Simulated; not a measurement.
# AlH₄ (doublet): from Hartree-Fock to the top rungs at distance Al1–H4 along a hydrogen transfer = 1.586 Å, cc-pVDZ, part 2 of 2

Gaussian basis; cc-pVDZ, core rule «outside noble gas», up to 5 orbitals frozen.

### Step 9. CCSDTQ on ROHF

Contents of in.yaml:

```yaml
crystal:
  periodic: [false, false, false]
  atoms:
    - {symbol: Al, position_ang: [-0.085736, 0.000000, 0.000000]}
    - {symbol: H, position_ang: [-0.878659, 1.373384, 0.000000]}
    - {symbol: H, position_ang: [-0.878659, -1.373384, 0.000000]}
    - {symbol: H, position_ang: [1.500112, 0.000000, 0.000000]}
    - {symbol: H, position_ang: [2.552264, 0.000000, 0.000000]}
basis:
  gaussian: {orbitals: cc-pVDZ}
magnetization: {spin_polarized: false, initial_magnetization: 1}
correlation: {method: ccsdtq, electrons: outside_noble_gas}
```

Started as:

```console
> dft run in.yaml --threads 2 --pin off --events-out ev --progress --plain --max-ram 16896MiB --backend cuda --devices 0, --max-vram 18GiB
```

Output, shortened:

```text
Functional definition: HF
  name "HF"
  cite "Fock, Z. Phys. 61, 126 (1930) doi:10.1007/BF01340294"
  parent pbe
[...]
676 factors; integrals over basis functions are off by at most 2.3e-7 eV
[...]
mean field -6642.32444452 eV, -244.1009210069 hartree, gradient 4.0e-6 eV, S^2 0.750000; 1 other end points of the search recorded, 0 dependent functions left out
determinant -6642.32444452 eV, -244.1009210069 hartree, with singles and doubles -6645.55286749 eV, -244.2195633629 hartree
determinant -6640.29604013 eV, -244.0263785203 hartree, with singles and doubles -6643.93475293 eV, -244.1600987493 hartree
5 core orbitals not correlated: weight in the atoms' cores, before any rotation towards them, 1.000 or more for the frozen orbitals, at most 0.000 for the correlated occupied ones
reference -6642.32444452 eV, -244.1009210069 hartree; 4, 3 occupied and 29, 30 virtual orbitals, 676 factors
second order -2.39534946 eV of doubles, -0.07504502 eV of singles
cycle   1  -3.00392789 eV  change   -5.3e-1 eV  update   5.9e-2
[...]
cycle  16  -3.29089550 eV  change    2.1e-7 eV  update   2.9e-7
Total energy: -6645.61534002 eV, -244.2218591859 hartree
```

Run time: 7 s. Hardware: 1 × H100 (card shared with other runs) with 2 threads of AMD EPYC 7R13, shared host; peak host memory 0.86 GiB.

From the report: correlation -3.2909 eV; T1 0.027; largest double amplitude 0.04.

### Step 10. CCSDTQ on UHF

Changes to in.yaml since step 9:

```diff
@@ -10,3 +10,3 @@
   gaussian: {orbitals: cc-pVDZ}
-magnetization: {spin_polarized: false, initial_magnetization: 1}
+magnetization: {spin_polarized: true, initial_magnetization: 1}
 correlation: {method: ccsdtq, electrons: outside_noble_gas}
```

Launched as before.

Output, shortened:

```text
Functional definition: HF
  name "HF"
  cite "Fock, Z. Phys. 61, 126 (1930) doi:10.1007/BF01340294"
  parent pbe
[...]
676 factors; integrals over basis functions are off by at most 2.3e-7 eV
[...]
mean field -6642.46307979 eV, -244.1060157592 hartree, gradient 8.7e-6 eV, S^2 0.767990; 1 other end points of the search recorded, 0 dependent functions left out
determinant -6642.46307979 eV, -244.1060157592 hartree, with singles and doubles -6645.55503464 eV, -244.2196430041 hartree
determinant -6640.39389682 eV, -244.0299746874 hartree, with singles and doubles -6643.93674267 eV, -244.1601718709 hartree
5 core orbitals not correlated: weight in the atoms' cores, before any rotation towards them, 1.000 or more for the frozen orbitals, at most 0.000 for the correlated occupied ones
reference -6642.46307979 eV, -244.1060157592 hartree; 4, 3 occupied and 29, 30 virtual orbitals, 676 factors
second order -2.33400063 eV of doubles, -0.00000000 eV of singles
cycle   1  -2.85963423 eV  change   -5.3e-1 eV  update   5.8e-2
[...]
cycle  16  -3.15239189 eV  change    2.2e-7 eV  update   3.2e-7
Total energy: -6645.61547168 eV, -244.2218640243 hartree
```

It took 7.5 s on 1 × H100 (card shared with other runs) with 2 threads of AMD EPYC 7R13, shared host; peak host memory 0.86 GiB.

From the report: ⟨S²⟩ of the determinant 0.768 (pure doublet: 0.75); correlation -3.1524 eV; T1 0.017; largest double amplitude 0.03.

### Step 11. CASSCF and MRCISD+Q, 3 electrons in 3 orbitals

Changes to in.yaml since step 10:

```diff
@@ -10,3 +10,3 @@
   gaussian: {orbitals: cc-pVDZ}
-magnetization: {spin_polarized: true, initial_magnetization: 1}
-correlation: {method: ccsdtq, electrons: outside_noble_gas}
+magnetization: {spin_polarized: false, initial_magnetization: 1}
+correlation: {method: fic_mrcisd_q, electrons: outside_noble_gas, active_space: {window: {electrons: 3, orbitals: 3}}}
```

Started as:

```console
> dft run in.yaml --threads 1 --pin off --events-out ev --progress --plain --max-ram 2816MiB --backend cpu
```

Output, shortened:

```text
Functional definition: HF
  name "HF"
  cite "Fock, Z. Phys. 61, 126 (1930) doi:10.1007/BF01340294"
  parent pbe
[...]
352 factors; integrals over basis functions are off by at most 1.0e-3 eV
[...]
mean field -6642.32439385 eV, -244.1009191447 hartree, gradient 3.9e-6 eV, S^2 0.750000; 0 other end points of the search recorded, 0 dependent functions left out
reference -6642.32439385 eV, -244.1009191447 hartree; 9, 8 occupied and 29, 30 virtual orbitals, 352 factors
state -6642.80589502 eV, -244.1186139865 hartree
contracted CI cycle   1: correlation 0.00000000 eV, 0.0000000000 hartree, residual 1.22e1 eV
contracted CI cycle   2: correlation -2.56778859 eV, -0.0943644903 hartree, residual 2.12e0 eV
contracted CI cycle   3: correlation -2.64945564 eV, -0.0973656990 hartree, residual 5.82e-1 eV
contracted CI cycle   4: correlation -2.65653822 eV, -0.0976259790 hartree, residual 1.98e-1 eV
contracted CI cycle   5: correlation -2.65729986 eV, -0.0976539687 hartree, residual 7.56e-2 eV
contracted CI cycle   6: correlation -2.65741086 eV, -0.0976580478 hartree, residual 2.72e-2 eV
contracted CI cycle   7: correlation -2.65742700 eV, -0.0976586410 hartree, residual 1.01e-2 eV
contracted CI cycle   8: correlation -2.65742901 eV, -0.0976587149 hartree, residual 3.49e-3 eV
contracted CI cycle   9: correlation -2.65742925 eV, -0.0976587236 hartree, residual 1.12e-3 eV
state -6642.80589502 eV, -244.1186139865 hartree; corrected -6645.62488143 eV, -244.2222098262 hartree
Total energy: -6645.62488143 eV, -244.2222098262 hartree
```

Run time: 0.7 s. Hardware: 1 thread of AMD EPYC 7R13, shared host.

From the report: 9 determinants; active occupations 1.98, 1.00, 0.02.

### Step 12. CASSCF and NEVPT2, 3 electrons in 3 orbitals

Changes to in.yaml since step 11:

```diff
@@ -11,2 +11,2 @@
 magnetization: {spin_polarized: false, initial_magnetization: 1}
-correlation: {method: fic_mrcisd_q, electrons: outside_noble_gas, active_space: {window: {electrons: 3, orbitals: 3}}}
+correlation: {method: sc_nevpt2, electrons: outside_noble_gas, active_space: {window: {electrons: 3, orbitals: 3}}}
```

Same command.

Output:

```text
Functional definition: HF
  name "HF"
  cite "Fock, Z. Phys. 61, 126 (1930) doi:10.1007/BF01340294"
  parent pbe
  exchange = exact_x
  correlation = 0
352 factors; integrals over basis functions are off by at most 1.0e-3 eV
mean field evaluation 1: about -6641.5456 eV, gradient 8.2e0 eV
mean field evaluation 2: about -6641.5638 eV, gradient 8.3e0 eV
mean field evaluation 4: about -6642.2935 eV, gradient 9.6e-1 eV
mean field evaluation 8: about -6642.3236 eV, gradient 1.5e-1 eV
mean field -6642.32439385 eV, -244.1009191447 hartree, gradient 3.9e-6 eV, S^2 0.750000; 0 other end points of the search recorded, 0 dependent functions left out
reference -6642.32439385 eV, -244.1009191447 hartree; 9, 8 occupied and 29, 30 virtual orbitals, 352 factors
state -6642.80589502 eV, -244.1186139865 hartree
state -6642.80589502 eV, -244.1186139865 hartree; corrected -6644.82950797 eV, -244.1929803908 hartree
Total energy: -6644.82950797 eV, -244.1929803908 hartree
```

Wall time 0.8 s (1 thread of AMD EPYC 7R13, shared host).

From the report: 9 determinants; active occupations 1.98, 1.00, 0.02.

### Step 13. Full CI

Changes to in.yaml since step 12:

```diff
@@ -11,2 +11,2 @@
 magnetization: {spin_polarized: false, initial_magnetization: 1}
-correlation: {method: sc_nevpt2, electrons: outside_noble_gas, active_space: {window: {electrons: 3, orbitals: 3}}}
+correlation: {method: fci, electrons: outside_noble_gas}
```

Started as:

```console
> dft run in.yaml --threads 2 --pin off --events-out ev --progress --plain --max-ram 16896MiB --backend cuda --devices 0, --max-vram 18GiB
```

Output:

```text
Functional definition: HF
  name "HF"
  cite "Fock, Z. Phys. 61, 126 (1930) doi:10.1007/BF01340294"
  parent pbe
  exchange = exact_x
  correlation = 0
676 factors; integrals over basis functions are off by at most 2.3e-7 eV
mean field evaluation 1: about -6641.5456 eV, gradient 8.2e0 eV
mean field evaluation 2: about -6641.5638 eV, gradient 8.3e0 eV
mean field evaluation 4: about -6642.2936 eV, gradient 9.6e-1 eV
mean field evaluation 8: about -6642.3237 eV, gradient 1.5e-1 eV
mean field -6642.32444452 eV, -244.1009210069 hartree, gradient 4.0e-6 eV, S^2 0.750000; 0 other end points of the search recorded, 0 dependent functions left out
mean field evaluation 16: about -6641.5840 eV, gradient 7.2e0 eV
5 core orbitals not correlated: weight in the atoms' cores, before any rotation towards them, 1.000 or more for the frozen orbitals, at most 0.000 for the correlated occupied ones
reference -6642.32444452 eV, -244.1009210069 hartree; 4, 3 occupied and 29, 30 virtual orbitals, 676 factors
state -6645.61536915 eV, -244.2218602564 hartree
Total energy: -6645.61536915 eV, -244.2218602564 hartree
```

Run time: 6.5 s. Hardware: 1 × H100 (card shared with other runs) with 2 threads of AMD EPYC 7R13, shared host; peak host memory 0.89 GiB.

From the report: 55,991,320 determinants, symmetry A1.

### Step 14. How many determinants matter

Natural occupations of the FCI state about the gap (report; correlated orbitals 1 to 10): 1.959, 1.950, 1.950, 0.992, 0.032, 0.019, 0.019, 0.014, 0.008, 0.008. The count of effectively unpaired electrons, Σ n²(2 − n)², is 1.03; a single determinant of this spin has 1.

### Step 15. All levels against the top one

The yardstick is full CI for this spin, exact in this basis with these frozen cores. Rows without a time come out of other runs: HF, MP2 and CCSD of CCSD(T), CCSDT of CCSDT(Q), CASSCF and MRCISD of the multireference runs.

Differences are taken before rounding.

```csv
method,energy from the lowest RHF (meV),from FCI (meV),time
RHF,0.0,+3291.0,
UHF,-138.6,+3152.3,
RMP2,-2470.3,+820.6,
UMP2,-2472.6,+818.4,
CISD,-3097.3,+193.7,0.93 s
RCCSD,-3228.6,+62.3,
UCCSD,-3230.8,+60.1,
RCCSD(T),-3273.7,+17.2,0.79 s
UCCSD(T),-3273.8,+17.2,1.2 s
BCCD(T),-3274.3,+16.7,0.97 s
RCCSDT,-3289.3,+1.7,
UCCSDT,-3289.5,+1.5,
RCCSDT(Q),-3290.5,+0.5,5.5 s
UCCSDT(Q),-3290.6,+0.3,8 s
RCCSDTQ,-3290.9,0.0,7 s (GPU)
UCCSDTQ,-3291.1,-0.1,7.5 s (GPU)
CASSCF pair,-481.5,+2809.5,
NEVPT2 pair,-2505.1,+785.9,0.8 s
MRCISD pair,-3138.9,+152.0,
MRCISD+Q pair,-3300.5,-9.5,0.7 s
FCI,-3291.0,0,6.5 s (GPU)
```

Some runs used a GPU and others CPU threads alone; cost is compared among the CPU runs only.

Among the levels timed on like hardware, those that no quicker one beats, quickest first: MRCISD+Q pair (0.7 s, -9.5 meV); RCCSDT(Q) (5.5 s, +0.5 meV); UCCSDT(Q) (8 s, +0.3 meV).

### Step 16. Outcome

The summary covers parts 1 to 2.

| quantity | value |
| --- | --- |
| FCI below the RHF energy | -3.2910 eV |
| RMP2 from FCI | +820.6 meV |
| UMP2 from FCI | +818.4 meV |
| RCCSD from FCI | +62.3 meV |
| RCCSD(T) from FCI | +17.2 meV |
| UCCSD(T) from FCI | +17.2 meV |
| RCCSDT(Q) from FCI | +0.5 meV |
| UCCSDT(Q) from FCI | +0.3 meV |
| NEVPT2 pair from FCI | +785.9 meV |
| MRCISD+Q pair from FCI | -9.5 meV |
| levels within 1 kcal/mol (43 meV) | RCCSD(T), UCCSD(T), BCCD(T), RCCSDT, UCCSDT, RCCSDT(Q), UCCSDT(Q), RCCSDTQ, UCCSDTQ, MRCISD+Q pair |
| T1 diagnostic | 0.026 |
| effectively unpaired electrons | 1.03 |

**Reading.** RCCSD(T) misses by +17.2 meV, 0.5 % of the correlation energy. MRCISD+Q pair falls below full CI: the +Q correction isn't variational, and the cores differ from full CI's. One determinant dominates. Of the multireference levels listed MRCISD+Q pair comes nearest in total energy (-9.5 meV), which doesn't show that its space is the better one. These misses are within one basis, not against nature; the frozen cores of restricted and unrestricted runs differ, which can shift their rows.

For cost: UCCSDT(Q) gets within 0.3 meV in 8 s; the quickest level in the cost chart, MRCISD+Q pair, takes 0.7 s and misses by 9.5 meV.
